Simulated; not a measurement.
**Question.** WS2 in space group P6_3/mmc (No. 194; W on 2c, S on 4f) is relaxed with DFT-LDA with PAW potentials. What lattice parameters of the conventional cell result?

**Answer.** a = 3.127 Å, c = 12.156 Å.

**Question.** Give the free coordinates with the occupied sites.

**Answer.** In one choice of origin and axes:

```json
[
 {"atom": "W", "site": "2c", "symmetry": "-6m2", "x": "0.3333", "y": "0.6667", "z": "0.2500"},
 {"atom": "S", "site": "4f", "symmetry": "3m.", "x": "0.6667", "y": "0.3333", "z": "0.1215"}
]
```

**Question.** Is it a metal or does it have a gap at this level?

**Answer.** A gap of 0.83 eV, indirect.

Measured, for comparison: gap (eV) 1.35 [bulk 2H; room temperature; as given in Carlos M. O. Bastos, Rafael Besse, Juarez L. F. Da Silva et al., Physical Review Materials (2019), arXiv:1903.08112] against 0.83 (no spin–orbit coupling); a (Å) 3.153 [room temperature; 300 K; as given in arXiv:1605.07067] against 3.127; c (Å) 12.323 [room temperature; 300 K; as given in arXiv:1605.07067] against 12.156. The calculation is for a static lattice.

The cell was relaxed with LDA under the symmetry of its start; phonons on a q-mesh show no instability. The run is not spin-polarised. A crystal of weakly bound layers computed without a dispersion correction: the cell and the soft elastic constants depend strongly on that. Scalar-relativistic: spin–orbit coupling is off unless named, which matters more the heavier the elements.

Potentials: the later of the program's two PAW sets.
